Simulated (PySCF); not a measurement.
# HNC (hydrogen isocyanide): CCSDT/STO-3G

Aim: the vertical singlet–triplet gap of HNC (hydrogen isocyanide) at CCSDT/STO-3G, from 2 runs. The job is set up through a Python script.

The results are computed with PySCF 2.14.0.

18 further runs of the same task are left out: 7 that didn't finish, 11 set aside as unsound or not needed.

**Experimental background.**

For gaseous hydrogen isocyanide in its ground vibrational state, the rotational constant B of HN¹³C is 43545.6000 ± 0.0047 MHz (one standard deviation), from a fit that combines the J = 1–0 frequency observed in the dark cloud LDN 1512 with laboratory data [1]. Hyperfine structure in the same astronomical transition gives ¹⁴N quadrupole couplings eQq of 272.5 ± 5.1 kHz for HN¹³C, with the other hyperfine parameters held fixed, and 288.2 ± 7.1 kHz for DNC [1]. An earlier laboratory value for HNC, quoted in the same paper, is 264.5 ± 4.6 kHz, which agrees with that for HN¹³C within the uncertainties [1]. Deuteration alters the zero-point averaging, which may explain part of the higher DNC value. The deuterium coupling in DNC is 265.9 ± 8.3 kHz [1].

A weak emission band near 3650 cm⁻¹, recovered by spectral reconstruction after photolysis of methyl cyanoformate at 193 nm, is tentatively assigned to the N–H stretch [2]. Anharmonicity places this fundamental roughly 170 cm⁻¹ below the harmonic wavenumber. The N–C stretch lies at 2027.6 cm⁻¹ in solid argon at 5 K, with a matrix-site variant at 2023.5 cm⁻¹ that weakens on annealing [4]. Circumstellar HNC around V4334 Sgr absorbs at 21.61 µm [3], a position that matches the bending fundamental, near 460 cm⁻¹.

Sources

[1] "Hyperfine structure in the J = 1-0 transitions of DCO+, DNC, and HN13C: astronomical observations and quantum-chemical calculations" (2009, arXiv:0909.0390)
[2] "Predissociation of methyl cyanoformate: The HCN and HNC channels" (2016, arXiv:1606.06230)
[3] "The infrared view of dust and molecules around V4334 Sgr (Sakurai's Object): a 20-year retrospective" (2020, arXiv:2002.00907)
[4] "Cyanides, Isocyanides, and Hydrides of Zn, Cd and Hg from Metal Atom and HCN Reactions: Matrix Infrared Spectra and Electronic Structure Calculations" (2021, doi:10.1002/cphc.202100011)

The runs below aren't set against these values.

## (1) The system as given

HNC has 3 atoms, charge 0, and is taken as a singlet. As SMILES, `[C-]#[NH+]`. Geometry: relaxed at GFN2-xTB.

Bond lengths: C1–N2 1.158 Å, N2–H3 0.998 Å. Angles: C1–N2–H3 180.0°.

## (2) The energy at CCSDT/STO-3G

geometry.xyz

```xyz
3

C     -0.621730     0.881050    -0.240870
N      0.030280    -0.042450     0.011770
H      0.591450    -0.838600     0.229100
```

calc.py

```python
# hydrogen isocyanide
from pyscf import gto, scf, cc

mol = gto.M(
    atom='geometry.xyz',
    basis='sto-3g',
    spin=0,
    max_memory=1860,
    verbose=4,
    charge=0,
)

hf = scf.RHF(mol)
hf.conv_tol = 1e-10
hf.kernel()
if not hf.converged:
    hf = hf.newton().run(hf.mo_coeff, hf.mo_occ)

mycc = cc.CCSDT(hf, frozen=2)
mycc.kernel()
e_tot = mycc.e_tot
print('Final energy', e_tot)
```

Command:

```bash
$ OMP_NUM_THREADS=1 python calc.py
```

What it wrote:

```text
PySCF version 2.14.0

[INPUT] num. atoms = 3
[INPUT] num. electrons = 14
[INPUT] charge = 0
[INPUT] spin (= nelec alpha-beta = 2S) = 0
[INPUT] symmetry False subgroup None
[INPUT] Mole.unit = angstrom
[INPUT] Symbol           X                Y                Z      unit          X                Y                Z       unit  Magmom
[INPUT]  1 C     -0.621730000000   0.881050000000  -0.240870000000 AA   -1.174899423426   1.664943202048  -0.455178331624 Bohr   0.0
[INPUT]  2 N      0.030280000000  -0.042450000000   0.011770000000 AA    0.057220907052  -0.080218873988   0.022242076486 Bohr   0.0
[INPUT]  3 H      0.591450000000  -0.838600000000   0.229100000000 AA    1.117678516374  -1.584724328060   0.432936255138 Bohr   0.0

nuclear repulsion = 24.3710962305918
number of shells = 7
number of NR pGTOs = 33
number of NR cGTOs = 11
basis = sto-3g
ecp = {}

[... 35 lines left out ...]
converged SCF energy = -91.6438511338496
[... 16 lines left out ...]
WARN: A large `blksize` is being used, which may cause large memory consumption
[... 3 lines left out ...]
WARN: A large `blksize_oovv` is being used, which may cause large memory consumption
[... 3 lines left out ...]
WARN: A large `blksize_oooo` is being used, which may cause large memory consumption
[... 13 lines left out ...]
Init t2, MP2 energy = -91.769144842259  E_corr(MP2) -0.125293708410
[... 13 lines left out ...]
RCCSDT converged
[... 3 lines left out ...]
Final energy -91.7869747448037
```

Run time: 0.95 s. Hardware: 1 thread of Arm Neoverse V1, shared host; peak memory 0.1 GiB.

## (3) The triplet

input.xyz

```xyz
3
CHN
C     -0.621730     0.881050    -0.240870
N      0.030280    -0.042450     0.011770
H      0.591450    -0.838600     0.229100
```

calc.py

```python
from pyscf import gto, scf, cc

molecule = gto.Mole()
molecule.atom = 'input.xyz'
molecule.max_memory = 1860
molecule.charge = 0
molecule.basis = 'sto-3g'
molecule.verbose = 3
molecule.spin = 2
molecule.build()

mf = scf.UHF(molecule)
mf.conv_tol = 1e-10
mf.kernel()
if not mf.converged:
    mf = mf.newton().run(mf.mo_coeff, mf.mo_occ)

mycc = cc.CCSDT(mf, frozen=2)
mycc.kernel()
energy = mycc.e_tot
print(f'total energy: {energy:.8f} hartree')
```

Command:

```bash
$ OMP_NUM_THREADS=1 python calc.py
```

What it wrote:

```text
WARN: HOMO 0.225286893821444 >= LUMO -0.278894004133462

converged SCF energy = -91.4377150319916  <S^2> = 2.1841578  2S+1 = 3.1203576
_make_eris_incore_UCCSDT

WARN: A large `blksize_v_aaa` is being used, which may cause large memory consumption
      for storing contraction intermediates. If memory is sufficient, consider using
      `pyscf.cc.uccsdt_highm.UCCSDT` instead.

WARN: A large `blksize_v_aab` is being used, which may cause large memory consumption
      for storing contraction intermediates. If memory is sufficient, consider using
      `pyscf.cc.uccsdt_highm.UCCSDT` instead.

UCCSDT converged
E(UCCSDT) = -91.53996716314565   E_corr = -0.1022521311540353
E_corr(same-spin) = -0.0128149328445673
E_corr(oppo-spin) = -0.0894371983094679
total energy: -91.53996716 hartree
```

Run time: 1.1 s. Hardware: 1 thread of Arm Neoverse V1, shared host; peak memory 0.1 GiB.

## (4) Results

Level: CCSDT/STO-3G, 2 core orbitals frozen.

```
                                                           quantity         value
                                              singlet: total energy  -91.78697 Eh
                      singlet: dipole moment (Hartree–Fock density)        2.47 D
                       singlet: HOMO energy (Hartree–Fock orbitals)     -10.83 eV
                       singlet: LUMO energy (Hartree–Fock orbitals)      10.05 eV
                     singlet: HOMO–LUMO gap (Hartree–Fock orbitals)      20.88 eV
               singlet: correlation energy (2 core orbitals frozen)    -143.1 mEh
                                             singlet: T1 diagnostic         0.015
                                              triplet: total energy  -91.53997 Eh
                      triplet: dipole moment (Hartree–Fock density)        0.55 D
triplet: HOMO energy (Hartree–Fock orbitals) (highest over α and β)      -3.83 eV
 triplet: LUMO energy (Hartree–Fock orbitals) (lowest over α and β)       5.50 eV
               triplet: correlation energy (2 core orbitals frozen)    -102.3 mEh
                         triplet: ⟨S²⟩ of the reference determinant         2.184
                                             triplet: T1 diagnostic         0.040
                   vertical energy of the triplet above the singlet      6.721 eV
```

What this shows: At this shape the triplet lies 6.72 eV (649 kJ/mol) above the singlet. In a minimal basis such a difference can be off by several eV, whatever the method. Mulliken charges (singlet) of the mean-field density run from -0.40 on N2 to +0.27 on H3. ⟨S²⟩ (triplet) is 2.18 where a pure triplet has 2.00: the reference is spin-contaminated. Mulliken charges (triplet) of the mean-field density run from -0.39 on N2 to +0.25 on H3.
